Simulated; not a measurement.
In the unnamed program at the LDA level (PAW), MoSe₂ in the hexagonal phase (P6_3/mmc; Mo on 2c, Se on 4f) relaxes to a = 3.248 Å, c = 12.742 Å. Mo has 6 nearest neighbours from 2.50 Å (trigonal prismatic); Se has 3 nearest neighbours from 2.50 Å (trigonal pyramidal). Its formation energy from the elements is -0.73 eV/atom, with no fitted shifts.

It is gapped at this level: 0.72 eV (indirect). The valence maximum lies at Γ and the conduction minimum on the K–Γ line, 45 % of the way from K (6 equivalent valleys). The electron mass is 0.44, 0.44, 0.64 mₑ (principal values). The hole mass is 0.79, 0.79, 1.4 mₑ (principal values).

An equation-of-state fit gives a bulk modulus of 40.1 GPa. The relaxed-ion elastic constants in GPa are C11 = 196, C12 = 44.9, C13 = 13.2, C33 = 52.5, C44 = 20.6. The elastic constants imply a Debye temperature near 288 K. Perturbation theory gives ε∞ = 16.8 (xx = yy), 8.80 (zz). Letting the ions move raises it to ε0 = 17.3 (xx = yy), 8.95 (zz). Born charges are Mo -1.63, Se +0.82 e. The phonon dispersion is stable (no imaginary branch). Without the LO–TO term the highest mode at Γ lies at 357 cm⁻¹.

Measured, for comparison: gap (eV) 1.09 [bulk 2H; room temperature; as given in Carlos M. O. Bastos, Rafael Besse, Juarez L. F. Da Silva et al., Physical Review Materials (2019), arXiv:1903.08112] against 0.72 (no spin–orbit coupling); a (Å) 3.289 [room temperature; 300 K; as given in arXiv:1605.07067] against 3.248; c (Å) 12.927 [room temperature; 300 K; as given in arXiv:1605.07067] against 12.742. The calculation is for a static lattice.

The LDA relaxation kept the symmetry of its start. No spin polarisation was allowed. A crystal of weakly bound layers computed without a dispersion correction: the cell and the soft elastic constants depend strongly on that. The references are the lowest solids computed at this level, not always the standard phases. Scalar-relativistic: spin–orbit coupling is off unless named, which matters more the heavier the elements.

Potentials: the earlier of the program's two PAW sets. The files were generated under PBE; for other functionals the program regenerates the frozen cores, and for LDA and PBEsol the local potential too.
